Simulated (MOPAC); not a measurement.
Input file for MOPAC: AM1 on PH3 (SMILES P).

```
AM1 1SCF PRECISE CHARGE=0 THREADS=1
H3P

P      0.03315098 1    -0.67018593 1     2.95051551 1
H      0.98565419 1    -1.70724421 1     2.99417304 1
H      0.52281958 1     0.09611153 1     4.02640972 1
H     -1.00975906 1    -1.32777077 1     3.63204773 1
```

It printed:

```
*******************************************************************************
 **                                                                           **
 **                              MOPAC v23.2.5                                **
 **                                                                           **
 *******************************************************************************
 ** MOPAC's Digital Object Identifier: https://doi.org/10.5281/zenodo.6511958 **
 **                                                                           **
 ** Please cite the open-source release paper for use of this MOPAC version:  **
 ** J. E. Moussa and J. J. P. Stewart (2026)                                  **
 ** MOPAC: An open-source semiempirical molecular orbital program             **
 ** J. Open Source Softw., 11(119), 8025, https://doi.org/10.21105/joss.08025 **
 *******************************************************************************

                              AM1 CALCULATION RESULTS

 *******************************************************************************
 *  AM1        - The AM1 Hamiltonian to be used
 *
 *
 *
 *                 CHARGE ON SYSTEM = 0
 *
 *
 *
 *  PRECISE    - TIGHTER CRITERIA TO BE USED
 *  1SCF       - DO 1 SCF AND THEN STOP
 *  THREADS=1  - MULTI-THREADING NOT USED
 *  T=         - A TIME OF 172800.0 SECONDS REQUESTED
 *  DUMP=N     - RESTART FILE WRITTEN EVERY 7200.0 SECONDS REQUESTED
 *******************************************************************************
AM1 1SCF PRECISE CHARGE=0 THREADS=1
 H3P

   ATOM   CHEMICAL          X               Y               Z
  NUMBER   SYMBOL      (ANGSTROMS)     (ANGSTROMS)     (ANGSTROMS)

     1       P          0.03315098  *  -0.67018593  *   2.95051551  *
     2       H          0.98565419  *  -1.70724421  *   2.99417304  *
     3       H          0.52281958  *   0.09611153  *   4.02640972  *
     4       H         -1.00975906  *  -1.32777077  *   3.63204773  *



          CARTESIAN COORDINATES

    NO.       ATOM           X           Y           Z

     1         P          0.0332     -0.6702      2.9505
     2         H          0.9857     -1.7072      2.9942
     3         H          0.5228      0.0961      4.0264
     4         H         -1.0098     -1.3278      3.6320

  H: (AM1): M.J.S. DEWAR ET AL, J. AM. CHEM. SOC. 107 3902-3909 (1985)
  P: (AM1): M.J.S.DEWAR, JIE, C, THEOCHEM, 187, 1 (1989)

           Empirical Formula: H3 P  =     4 atoms



      MOLECULAR POINT GROUP   :   C3v


      RHF CALCULATION, NO. OF DOUBLY OCCUPIED LEVELS = 4


 -------------------------------------------------------------------------------
 AM1 1SCF PRECISE CHARGE=0 THREADS=1
 H3P



     1SCF WAS SPECIFIED, SO BFGS WAS NOT USED
     SCF FIELD WAS ACHIEVED


                              AM1 CALCULATION
                                                       MOPAC v23.2.5 Linux




          FINAL HEAT OF FORMATION =         11.88250 KCAL/MOL =      49.71637 KJ/MOL


          COSMO AREA              =         62.20 SQUARE ANGSTROMS
          COSMO VOLUME            =         43.80 CUBIC ANGSTROMS

          IONIZATION POTENTIAL    =         10.336524 EV
          HOMO LUMO ENERGIES (EV) =        -10.337  1.088
          NO. OF FILLED LEVELS    =          4
          MOLECULAR WEIGHT        =         33.9975         POINT GROUP:  C3v

          MOLECULAR DIMENSIONS (Angstroms)

            Atom       Atom       Distance
            H     4    H     2     2.12898
            H     2    H     3     1.84354
            P     1    H     2     0.68841


          SCF CALCULATIONS        =          1





   ATOM   CHEMICAL          X               Y               Z
  NUMBER   SYMBOL      (ANGSTROMS)     (ANGSTROMS)     (ANGSTROMS)

     1       P          0.03315098  *  -0.67018593  *   2.95051551  *
     2       H          0.98565419  *  -1.70724421  *   2.99417304  *
     3       H          0.52281958  *   0.09611153  *   4.02640972  *
     4       H         -1.00975906  *  -1.32777077  *   3.63204773  *

                             CARTESIAN COORDINATES

   1    P        0.033150980    -0.670185930     2.950515510
   2    H        0.985654190    -1.707244210     2.994173040
   3    H        0.522819580     0.096111530     4.026409720
   4    H       -1.009759060    -1.327770770     3.632047730


           Empirical Formula: H3 P  =     4 atoms



      MOLECULAR POINT GROUP   :   C3v


                  EIGENVALUES
 -20.94983 -12.89891 -12.89850 -10.33652   1.08827   1.83072   1.83093


              NET ATOMIC CHARGES AND DIPOLE CONTRIBUTIONS

  ATOM NO.   TYPE          CHARGE      No. of ELECS.   s-Pop       p-Pop
    1          P          -0.098860        5.0989     1.79973     3.29913
    2          H           0.032959        0.9670     0.96704
    3          H           0.032945        0.9671     0.96705
    4          H           0.032956        0.9670     0.96704
 DIPOLE           X         Y         Z       TOTAL
 POINT-CHG.     0.063    -0.147     0.285     0.327
 HYBRID         0.400    -0.931     1.805     2.070
 SUM            0.463    -1.078     2.090     2.397


          ATOMIC ORBITAL ELECTRON POPULATIONS

     Atom    s        px        py        pz
    1  P   1.79973   1.03645   1.07169   1.19100
    2  H   0.96704
    3  H   0.96705
    4  H   0.96704

 **********************
 *                    *
 * JOB ENDED NORMALLY *
 *                    *
 **********************




 == MOPAC DONE ==
```

The run finished.

Cost: around 0.020 core-seconds (rough).
